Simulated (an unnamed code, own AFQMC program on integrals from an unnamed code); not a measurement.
# BSiH2 (doublet): AFQMC on the coupled-cluster ladder at distance Si1–B2 = 2.186 Å, cc-pVDZ, part 2 of 2

unnamed code, Gaussian basis, and an in-house AFQMC program on its integrals; all values are calculated; cc-pVDZ, frozen cores. The steps go on from the part before.

## 9. CCSDT(Q) on UHF

File in.yaml:

```yaml
crystal:
  periodic: [false, false, false]
  atoms:
    - {symbol: Si, position_ang: [-0.090447, 0.000000, 0.555388]}
    - {symbol: B, position_ang: [0.103637, -0.000001, -1.621979]}
    - {symbol: H, position_ang: [0.704328, -1.206838, 0.960806]}
    - {symbol: H, position_ang: [0.704329, 1.206839, 0.960804]}
basis:
  gaussian: {orbitals: cc-pVDZ}
magnetization: {spin_polarized: true, initial_magnetization: 1}
correlation: {method: ccsdt_q, electrons: outside_noble_gas}
```

Started as:

```sh
$ dft run in.yaml --threads 1 --pin off --events-out ev --progress --plain --max-ram 1382MiB
```

What it wrote:

```text
Functional definition: HF
  name "HF"
  cite "Fock, Z. Phys. 61, 126 (1930) doi:10.1007/BF01340294"
  parent pbe
  exchange = exact_x
  correlation = 0
798 factors; integrals over basis functions are off by at most 1.4e-7 eV
mean field evaluation 1: about -8559.0517 eV, gradient 9.4e0 eV
mean field evaluation 2: about -8559.0691 eV, gradient 9.4e0 eV
mean field evaluation 4: about -8560.5319 eV, gradient 2.1e0 eV
mean field evaluation 8: about -8561.0052 eV, gradient 5.5e-1 eV
mean field evaluation 16: about -8561.0459 eV, gradient 1.3e-4 eV
mean field evaluation 32: about -8561.0459 eV, gradient 3.4e-5 eV
mean field evaluation 64: about -8561.0459 eV, gradient 1.0e-5 eV
mean field evaluation 96: about -8560.9135 eV, gradient 9.6e-1 eV
mean field evaluation 128: about -8560.4448 eV, gradient 2.1e0 eV
mean field evaluation 160: about -8560.5915 eV, gradient 4.3e-1 eV
mean field evaluation 192: about -8558.9462 eV, gradient 8.7e-1 eV
mean field evaluation 224: about -8558.5561 eV, gradient 1.7e0 eV
mean field evaluation 256: about -8559.1708 eV, gradient 1.6e0 eV
mean field evaluation 288: about -8560.0549 eV, gradient 9.1e-1 eV
mean field evaluation 320: about -8559.7079 eV, gradient 6.1e-1 eV
mean field evaluation 352: about -8559.9241 eV, gradient 1.5e-1 eV
mean field evaluation 384: about -8560.5634 eV, gradient 5.3e-4 eV
mean field evaluation 416: about -8559.1446 eV, gradient 4.7e0 eV
mean field evaluation 448: about -8560.0430 eV, gradient 1.9e-1 eV
mean field evaluation 480: about -8559.7152 eV, gradient 1.3e-2 eV
mean field evaluation 512: about -8557.3900 eV, gradient 3.8e0 eV
mean field evaluation 544: about -8560.5277 eV, gradient 8.2e-2 eV
mean field evaluation 576: about -8559.7072 eV, gradient 5.8e-1 eV
mean field evaluation 608: about -8558.5087 eV, gradient 1.2e-1 eV
mean field evaluation 640: about -8558.3354 eV, gradient 7.5e0 eV
mean field evaluation 672: about -8560.7692 eV, gradient 3.1e-1 eV
mean field -8561.04593916 eV, -314.6126353789 hartree, gradient 1.9e-6 eV, S^2 1.252141; 23 other end points of the search recorded, 0 dependent functions left out
determinant -8561.04593916 eV, -314.6126353789 hartree, with singles and doubles -8565.79826270 eV, -314.7872800477 hartree
determinant -8560.81806163 eV, -314.6042610341 hartree, with singles and doubles -8565.52424361 eV, -314.7772100317 hartree
determinant -8560.57334047 eV, -314.5952676974 hartree, with singles and doubles -8564.81444803 eV, -314.7511255253 hartree
determinant -8560.56340427 eV, -314.5949025487 hartree, with singles and doubles -8565.29936431 eV, -314.7689458698 hartree
determinant -8560.04022953 eV, -314.5756762315 hartree, with singles and doubles -8564.64161222 eV, -314.7447739263 hartree
determinant -8559.92534826 eV, -314.5714544229 hartree, with singles and doubles -8564.46523257 eV, -314.7382920940 hartree
determinant -8559.73113342 eV, -314.5643171589 hartree, with singles and doubles -8564.17328477 eV, -314.7275632102 hartree
determinant -8559.71522253 eV, -314.5637324444 hartree, with singles and doubles -8564.16239577 eV, -314.7271630469 hartree
determinant -8559.22415038 eV, -314.5456858759 hartree, with singles and doubles -8564.62871823 eV, -314.7443000812 hartree
determinant -8558.50970132 eV, -314.5194303572 hartree, with singles and doubles -8563.84432147 eV, -314.7154740320 hartree
determinant -8558.49911310 eV, -314.5190412474 hartree, with singles and doubles -8563.75180878 eV, -314.7120742533 hartree
determinant -8557.85696126 eV, -314.4954426024 hartree, with singles and doubles -8563.23879455 eV, -314.6932213278 hartree
determinant -8561.04593916 eV, -314.6126353789 hartree, with singles and doubles -8565.83452158 eV, -314.7886125370 hartree
determinant -8560.81806163 eV, -314.6042610341 hartree, with singles and doubles -8565.62019513 eV, -314.7807361851 hartree
determinant -8560.56340427 eV, -314.5949025487 hartree, with singles and doubles -8565.82434826 eV, -314.7882386743 hartree
determinant -8560.52650401 eV, -314.5935464891 hartree, with singles and doubles -8565.64229976 eV, -314.7815485154 hartree
determinant -8560.47202479 eV, -314.5915444146 hartree, with singles and doubles -8565.75124595 eV, -314.7855522138 hartree
6 core orbitals not correlated: weight in the atoms' cores, before any rotation towards them, 1.000 or more for the frozen orbitals, at most 0.000 for the correlated occupied ones
reference -8561.04593916 eV, -314.6126353789 hartree; 5, 4 occupied and 31, 32 virtual orbitals, 798 factors
second order -3.44250667 eV of doubles, -0.00000000 eV of singles
cycle   1  -4.17949919 eV  change   -7.4e-1 eV  update   9.4e-2
cycle   2  -4.68612019 eV  change   -5.1e-1 eV  update   5.5e-2
cycle   3  -4.81822622 eV  change   -1.3e-1 eV  update   3.9e-2
cycle   4  -4.91228330 eV  change   -9.4e-2 eV  update   2.9e-2
cycle   5  -4.95585230 eV  change   -4.4e-2 eV  update   2.0e-2
cycle   6  -4.99794741 eV  change   -4.2e-2 eV  update   1.6e-2
cycle   7  -5.02331047 eV  change   -2.5e-2 eV  update   1.1e-2
cycle   8  -5.05033648 eV  change   -2.7e-2 eV  update   8.4e-3
cycle   9  -5.06112393 eV  change   -1.1e-2 eV  update   5.4e-3
cycle  10  -5.06065894 eV  change    4.6e-4 eV  update   3.5e-3
cycle  11  -5.06363098 eV  change   -3.0e-3 eV  update   2.2e-3
cycle  12  -5.06668901 eV  change   -3.1e-3 eV  update   1.5e-3
cycle  13  -5.06744415 eV  change   -7.6e-4 eV  update   1.1e-3
cycle  14  -5.06851941 eV  change   -1.1e-3 eV  update   8.1e-4
cycle  15  -5.06817537 eV  change    3.4e-4 eV  update   6.2e-4
cycle  16  -5.06801024 eV  change    1.7e-4 eV  update   4.5e-4
cycle  17  -5.06808368 eV  change   -7.3e-5 eV  update   3.4e-4
cycle  18  -5.06818375 eV  change   -1.0e-4 eV  update   2.6e-4
cycle  19  -5.06835896 eV  change   -1.8e-4 eV  update   1.9e-4
cycle  20  -5.06838308 eV  change   -2.4e-5 eV  update   1.3e-4
cycle  21  -5.06826854 eV  change    1.1e-4 eV  update   8.7e-5
cycle  22  -5.06819131 eV  change    7.7e-5 eV  update   6.0e-5
cycle  23  -5.06816015 eV  change    3.1e-5 eV  update   3.5e-5
cycle  24  -5.06816862 eV  change   -8.5e-6 eV  update   2.2e-5
cycle  25  -5.06818760 eV  change   -1.9e-5 eV  update   1.5e-5
cycle  26  -5.06820084 eV  change   -1.3e-5 eV  update   1.0e-5
cycle  27  -5.06820347 eV  change   -2.6e-6 eV  update   7.4e-6
cycle  28  -5.06820474 eV  change   -1.3e-6 eV  update   5.8e-6
cycle  29  -5.06820327 eV  change    1.5e-6 eV  update   4.5e-6
cycle  30  -5.06820296 eV  change    3.0e-7 eV  update   3.6e-6
cycle  31  -5.06820518 eV  change   -2.2e-6 eV  update   2.8e-6
cycle  32  -5.06820713 eV  change   -1.9e-6 eV  update   2.2e-6
cycle  33  -5.06820956 eV  change   -2.4e-6 eV  update   1.6e-6
cycle  34  -5.06821082 eV  change   -1.3e-6 eV  update   1.1e-6
cycle  35  -5.06821104 eV  change   -2.2e-7 eV  update   8.0e-7
perturbative correction -0.01897897 eV, -0.0006974645 hartree
Total energy: -8566.13312918 eV, -314.7995861638 hartree
```

Wall time 13 s (1 thread of AMD EPYC 9R45 (Zen 5), shared host); peak memory 0.27 GiB.

From the report: ⟨S²⟩ of the determinant 1.252 (pure doublet: 0.75); correlation -5.0872 eV; T1 0.093; largest double amplitude 0.17. The determinant is far from a pure spin state, so its energy mixes those of several spin states (harmless only where they are near-degenerate, as at dissociation).

## 10. Phaseless AFQMC, CISD trial on UHF

It reads the integrals that the CCSD(T) run on this determinant wrote.

Started as:

```sh
$ afqmc ham --method phaseless --trial cisd --walkers 60 --populations 1 --least-time 40 --time-step 0.005 --steps-per-block 50 --equilibration-blocks 28 --max-blocks 300 --target-error 0.00036 --factor-cut 1e-05 --start spin_pure --seed 9748 --release-times 0.24,0.51,0.99,1.62,2.4 --release-step 0.03 --release-every 4 --taylor-order 6
```

What it wrote:

```text
orbitals 36  electrons 5 4  factors 267 of 402
reference energy -314.61263439 Eh
CCSD correlation -0.17597687 Eh in 19 cycles, weight of the determinant in the CISD state 0.7687
energy of the start -314.767683 Eh
 block  time / (1/Eh)  mean weight  energy / Eh
     1     0.250  0.9985  -314.773515
     2     0.500  0.9994  -314.778192
     3     0.750  0.9997  -314.781345
     4     1.000  1.0004  -314.784167
     5     1.250  0.9981  -314.785700
     6     1.500  1.0006  -314.790947
     7     1.750  1.0011  -314.792054
     8     2.000  0.9987  -314.796669
     9     2.250  1.0023  -314.794346
    10     2.500  1.0015  -314.793940
    17     4.250  0.9995  -314.795479
    25     6.250  1.0008  -314.801360
    33     8.250  1.0009  -314.792817
    41    10.250  0.9988  -314.790138
    49    12.250  0.9990  -314.795105
    57    14.250  1.0003  -314.791017
    65    16.250  0.9996  -314.803565
    73    18.250  0.9971  -314.802135
    81    20.250  0.9993  -314.805049
    89    22.250  1.0018  -314.800067
    97    24.250  0.9989  -314.801212
   105    26.250  1.0004  -314.802387
   113    28.250  1.0007  -314.798315
   121    30.250  0.9991  -314.792358
   129    32.250  0.9992  -314.802865
   137    34.250  0.9998  -314.792647
   145    36.250  0.9989  -314.796523
   153    38.250  1.0006  -314.803461
   161    40.250  1.0000  -314.793319
   169    42.250  1.0023  -314.790735
   177    44.250  1.0016  -314.790303
   185    46.250  0.9982  -314.797548
   193    48.250  1.0002  -314.798459
   201    50.250  0.9999  -314.793117
   209    52.250  0.9977  -314.797210
   217    54.250  1.0004  -314.806352
   225    56.250  0.9990  -314.796436
   233    58.250  0.9988  -314.796860
   241    60.250  0.9993  -314.806446
   249    62.250  1.0000  -314.799234
   257    64.250  1.0003  -314.794704
   265    66.250  1.0011  -314.797116
   273    68.250  1.0017  -314.797880
   281    70.250  0.9995  -314.796834
   289    72.250  1.0000  -314.792166
   297    74.250  1.0002  -314.804792
   305    76.250  1.0004  -314.793437
   313    78.250  0.9992  -314.802529
   321    80.250  1.0009  -314.794678
blocks merged  error / Eh  count
     1  0.000298  300
     2  0.000383  150
     4  0.000488  75
     8  0.000581  37
    16  0.000443  18
    32  0.000365  9
released: time / (1/Eh)  energy / Eh  error  mean overlap
  0.24  -314.798307  0.000464  1.0116
  0.51  -314.798760  0.000483  1.0174
  0.99  -314.799281  0.000546  1.0221
  1.62  -314.799957  0.000604  1.0054
  2.40  -314.799367  0.000719  1.0091
energy -314.798518 +/- 0.000581 Eh
```

Hardware: 1 thread of AMD EPYC 9R45 (Zen 5), shared host.

Energy -8566.1041 ± 0.0158 eV. Caveats: constraint bias not in the error; error above the target.

## 11. Phaseless AFQMC, single-determinant trial on UHF

It reads the integrals that the CCSD(T) run on this determinant wrote.

Started as:

```sh
$ afqmc ham --method phaseless --trial hf --walkers 120 --populations 1 --least-time 40 --time-step 0.005 --steps-per-block 20 --equilibration-blocks 112 --max-blocks 600 --target-error 0.00108 --factor-cut 1e-05 --start spin_pure --seed 4136 --taylor-order 6
```

What it wrote:

```text
orbitals 36  electrons 5 4  factors 267 of 402
reference energy -314.61263439 Eh
CCSD correlation -0.17597687 Eh in 19 cycles, weight of the determinant in the CISD state 0.7687
energy of the start -314.617208 Eh
 block  time / (1/Eh)  mean weight  energy / Eh
     1     0.100  1.0019  -314.644781
     2     0.200  1.0014  -314.668260
     3     0.300  1.0008  -314.686121
     4     0.400  1.0010  -314.697489
     5     0.500  1.0006  -314.715702
     6     0.600  1.0009  -314.723606
     7     0.700  1.0003  -314.730245
     8     0.800  1.0008  -314.730220
     9     0.900  0.9999  -314.744896
    10     1.000  1.0017  -314.746423
    18     1.800  1.0007  -314.777580
    35     3.500  1.0011  -314.794805
    52     5.200  0.9998  -314.791251
    69     6.900  1.0011  -314.787397
    86     8.600  1.0008  -314.802655
   103    10.300  0.9991  -314.784559
   120    12.000  0.9997  -314.778885
   137    13.700  1.0016  -314.802962
   154    15.400  0.9989  -314.797597
   171    17.100  0.9990  -314.786088
   188    18.800  0.9999  -314.792800
   205    20.500  1.0024  -314.826624
   222    22.200  1.0007  -314.796110
   239    23.900  0.9998  -314.791018
   256    25.600  1.0007  -314.812043
   273    27.300  1.0008  -314.787377
   290    29.000  1.0004  -314.792506
   307    30.700  1.0014  -314.816088
   324    32.400  1.0012  -314.782427
   341    34.100  0.9999  -314.791818
   358    35.800  0.9987  -314.821693
   375    37.500  0.9999  -314.789571
   392    39.200  1.0006  -314.793435
   409    40.900  1.0005  -314.778078
   426    42.600  1.0003  -314.786410
   443    44.300  1.0011  -314.778412
   460    46.000  1.0020  -314.790150
   477    47.700  1.0003  -314.808916
   494    49.400  0.9997  -314.781921
   511    51.100  0.9992  -314.788632
   528    52.800  1.0013  -314.798217
   545    54.500  1.0005  -314.794543
   562    56.200  0.9998  -314.785123
   579    57.900  0.9997  -314.798806
   596    59.600  1.0004  -314.793256
   613    61.300  0.9996  -314.798689
   630    63.000  1.0006  -314.780323
   647    64.700  1.0005  -314.801211
   664    66.400  0.9998  -314.786160
   681    68.100  0.9992  -314.797422
   698    69.800  1.0027  -314.792484
blocks merged  error / Eh  count
     1  0.000457  600
     2  0.000613  300
     4  0.000816  150
     8  0.001046  75
    16  0.001297  37
    32  0.001283  18
    64  0.001332  9
energy -314.795876 +/- 0.001297 Eh
```

Hardware: 1 thread of AMD EPYC 9R45 (Zen 5), shared host.

Energy -8566.0322 ± 0.0353 eV. Caveats: constraint bias not in the error.

## 12. Free-projection AFQMC, CISD trial on UHF

It reads the integrals that the CCSD(T) run on this determinant wrote.

Started as:

```sh
$ afqmc ham --method free --trial cisd --walkers 60 --time-step 0.03 --max-blocks 80 --target-error 0.00036 --factor-cut 1e-05 --seed 6744 --times 0,0.3,0.6,1.2,1.8,2.4,3.6,4.8,6 --taylor-order 8
```

What it wrote:

```text
orbitals 36  electrons 5 4  factors 267 of 402
reference energy -314.61263439 Eh
CCSD correlation -0.17597687 Eh in 19 cycles, weight of the determinant in the CISD state 0.7687
repeat  energy at the last time / Eh  error
    10  -314.796811  0.001819
    20  -314.797921  0.001343
    30  -314.798453  0.001031
    40  -314.798876  0.001039
    50  -314.798606  0.000899
    60  -314.798909  0.000919
    70  -314.799126  0.000830
    80  -314.799264  0.000771
time / (1/Eh)  energy / Eh  error  mean overlap
  0.00  -314.788468  0.000166  1.3002
  0.30  -314.792252  0.000203  1.2976
  0.60  -314.794598  0.000218  1.2928
  1.20  -314.796537  0.000302  1.2941
  1.80  -314.797010  0.000384  1.3304
  2.40  -314.797994  0.000442  1.3093
  3.60  -314.798244  0.000558  1.3046
  4.80  -314.798336  0.000883  1.2884
  6.00  -314.799264  0.000771  1.2567
energy -314.799264 +/- 0.000771 Eh
```

Hardware: 1 thread of AMD EPYC 9R45 (Zen 5), shared host.

Energy -8566.1243 ± 0.0210 eV. Caveats: remainder of the start not in the error; start is not spin pure; error above the target.

## 13. All levels side by side

On the UHF determinant, counted from CCSDT(Q) (a yardstick, not exact):

| level | energy (eV) | from CCSDT(Q) (meV) | statistical error (meV) |
| --- | --- | --- | --- |
| HF | -8561.0459 | +5087.2 |  |
| MP2 | -8564.4884 | +1644.7 |  |
| CCSD | -8565.8345 | +298.6 |  |
| CCSD(T) | -8566.0248 | +108.3 |  |
| CCSDT(Q) | -8566.1331 | 0.0 |  |
| Phaseless AFQMC, CISD trial, step 0.005, 60 walkers | -8566.1041 | +29.1 | 15.8 |
| Phaseless AFQMC, single-determinant trial, step 0.005, 120 walkers | -8566.0322 | +101.0 | 35.3 |
| Free-projection AFQMC, CISD trial, step 0.03, 60 walkers | -8566.1243 | +8.8 | 21.0 |

The functionals' totals stand on their own zeros and serve differences with other points: PBE -8575.681 eV; r2SCAN -8579.703 eV; PBE0 -8576.553 eV; B3LYP -8581.674 eV; wB97M-V -8579.719 eV; B2PLYP -8576.515 eV.

## 14. Results

This closing draws on all 2 parts.

| quantity | value |
| --- | --- |
| CCSD(T) on UHF from CCSDT(Q) | +108.3 meV |
| Phaseless AFQMC, CISD trial on UHF from CCSDT(Q) | +29.1 ± 15.8 meV |
| Phaseless AFQMC, single-determinant trial on UHF from CCSDT(Q) | +101.0 ± 35.3 meV |
| Free-projection AFQMC, CISD trial on UHF from CCSDT(Q) | +8.8 ± 21.0 meV |

On UHF the phaseless walk with the CISD trial lies +29.1 meV from CCSDT(Q), within three error bars. Free projection has no constraint; at the last time it gives +8.8 ± 21.0 meV, and from a start that isn't spin pure other spins can mix in. Error bars are statistical and leave out the constraint, the time step and what remains of the start.
